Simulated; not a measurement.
Property card for MgS

MgS:
```yaml
crystal:
  lattice:
    - [0.00000, 2.59090, 2.59090]
    - [2.59090, 0.00000, 2.59090]
    - [2.59090, 2.59090, 0.00000]
  atoms:
    - { symbol: Mg, position: [0.00000, 0.00000, 0.00000] }
    - { symbol: S, position: [0.50000, 0.50000, 0.50000] }
```

Space group Fm-3m (No. 225), rock salt; conventional cell a = 5.1818 Å, b = 5.1818 Å, c = 5.1818 Å, α = 90.00°, β = 90.00°, γ = 90.00°.

Method: the unnamed program at the PBEsol level (PAW). Structure relaxed to zero pressure with the same functional. Other levels are named where they apply.

**Cell and energy**

Volume per atom: 17.39 Å³
Density: 2.69 g/cm³
Formation energy from the elements (no fitted shifts): -1.49 eV/atom

**Electronic structure**

Band gap: 2.73 eV (indirect)
Valence-band maximum: at Γ
Conduction-band minimum: at X (3 equivalent valleys)
Smallest direct gap on the standard path: 3.69 eV
Electron effective mass: 0.29, 0.29, 0.53 mₑ (principal values)
Hole effective mass, band 1 of 3 at the edge: 0.92 along [100], 2.3 along [111] (mₑ)
Hole effective mass, band 2 of 3 at the edge: 0.92 along [100], 0.92 along [110], 2.3 along [111] (mₑ)
Hole effective mass, band 3 of 3 at the edge: 0.25 along [100], 0.20 along [110], 0.19 along [111] (mₑ)
HSE06 gap on the PBEsol cell: 3.83 eV

**Mechanics**

* **Bulk modulus (Birch–Murnaghan fit)**: 78.1 GPa
* **Pressure derivative B′**: 4.1
* **Elastic constants (relaxed ions, GPa)**: C11 = 153, C12 = 40.9, C44 = 54.2
* **Mechanical stability**: stable (all eigenvalues of C positive)
* **Hill bulk and shear moduli**: 78.1 and 54.8 GPa
* **Young's modulus**: 133 GPa
* **Poisson's ratio**: 0.22
* **Debye temperature from the elastic constants**: 574 K

**Dielectric response**

* **Electronic dielectric constant ε∞ (DFPT)**: 5.53
* **Static dielectric constant ε0 (ions relaxed, cell fixed)**: 14.8
* **Born charges (a third of the trace)**: Mg +2.31, S -2.31 e

**Phonons**

Highest zone-centre frequency (without LO–TO term): 243 cm^-1
Zone-centre stability: no imaginary mode at Γ
Dynamical stability on the path: stable (no imaginary branch)
Zero-point energy: 41.7 meV/atom
Vibrational entropy at 300 K: 25.6 J/(K·mol of atoms)

Measured values beside these (the calculation is for a static lattice, so differences also hold thermal and zero-point effects unless the basis says static lattice):

| quantity | measured | PBEsol | basis and source |
|---|---|---|---|
| a (Å) | 5.188 | 5.182 | static lattice; 0 K; corrected for zero-point motion; as given in Tamar Goldzak, Xiao Wang, Hong-Zhou Ye et al., The Journal of Chemical Physics (2022), arXiv:2208.04865 |
| B₀ (GPa) | 81.0 | 78.1 | static lattice; 0 K; corrected for zero-point motion; as given in Tamar Goldzak, Xiao Wang, Hong-Zhou Ye et al., The Journal of Chemical Physics (2022), arXiv:2208.04865 |
| ω_TO (cm⁻¹) | 240 | 243 | temperature not stated; as given in Artem Chmeruk, Maribel Núñez-Valdez, Applied Physics A (2023), arXiv:2212.11645 |
| ΔH_f (eV/atom) | -1.79 | -1.49 | room temperature; 298 K; as given in Yubo Zhang, Daniil A. Kitchaev, Julia Yang et al., npj Computational Materials (2018), doi:10.1038/s41524-018-0065-z |

Symmetry was held in the PBEsol relaxation. The references are the lowest solids computed at this level, not always the standard phases.

Potentials: the earlier of the program's two PAW sets. The files were generated under PBE; for other functionals the program regenerates the frozen cores, and for LDA and PBEsol the local potential too.
